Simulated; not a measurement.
# Hf, first-principles data

Hf:
```
Hf
1.0
    3.16043     0.00000     0.00000
   -1.58022     2.73702     0.00000
    0.00000     0.00000     4.99564
Hf
2
Direct
  0.33333   0.66667   0.25000
  0.66667   0.33333   0.75000
```

Space group P6_3/mmc (No. 194), hcp (Mg type); conventional cell a = 3.160 Å, b = 3.160 Å, c = 4.996 Å, α = 90.00°, β = 90.00°, γ = 120.00°.

Method: the unnamed program at the PBEsol level (PAW). The cell and atoms are relaxed at this level. Other levels are named where they apply.

Cell and energy:

Volume per atom: 21.61 Å³
Density: 13.72 g/cm³

Electronic structure:

- Electronic character = metallic (no gap)
- Density of states at the Fermi level = 0.69 states/eV per atom (mean over ±0.08 eV)
- Gap with spin–orbit coupling = none (metallic)

Mechanics:

Bulk modulus (Birch–Murnaghan fit): 114 GPa
Pressure derivative B′: 3.4
Elastic constants (relaxed ions, GPa): C11 = 181, C12 = 79.6, C13 = 72.8, C33 = 207, C44 = 49.1
Mechanical stability: stable (all eigenvalues of C positive)
Hill bulk and shear moduli: 113 and 52.5 GPa
Young's modulus: 136 GPa
Poisson's ratio: 0.30
Debye temperature from the elastic constants: 234 K

Phonons:

- Highest zone-centre frequency = 111 cm⁻¹
- Zone-centre stability = no imaginary mode at Γ

Measured values beside these (the calculation is for a static lattice, so differences also hold thermal and zero-point effects unless the basis says static lattice):

| quantity | measured | PBEsol | basis and source |
|---|---|---|---|
| V (Å³/atom) | 22.30 | 21.61 | static lattice; 0 K; as given in K. Lejaeghere, V. Van Speybroeck, G. Van Oost et al., Critical reviews in solid state and materials sciences (2013), arXiv:1204.2733 |
| B₀ (GPa) | 110 | 114 | static lattice; 0 K; zero-point energy and finite temperature contributions removed; as given in Vázquez-Parga, Fernández-Martínez, Viñes, J. Chem. Theory Comput. (2023), doi:10.1021/acs.jctc.3c00612 |

Symmetry was held in the PBEsol relaxation. The run is not spin-polarised. As this level gives no gap, shear constants depend on the k-mesh and smearing (Fermi–Dirac, 0.1 eV here). As this level gives no gap, phonon frequencies hold no LO–TO term and depend on the k-mesh and smearing (Fermi–Dirac, 0.1 eV here). Axis ratios of metals converge slowly with the k-mesh, so a and c are less sure than the volume. Spin–orbit coupling is left out wherever it is not named.

Potentials: the earlier of the program's two PAW sets. The files were generated under PBE; for other functionals the program regenerates the frozen cores, and for LDA and PBEsol the local potential too.
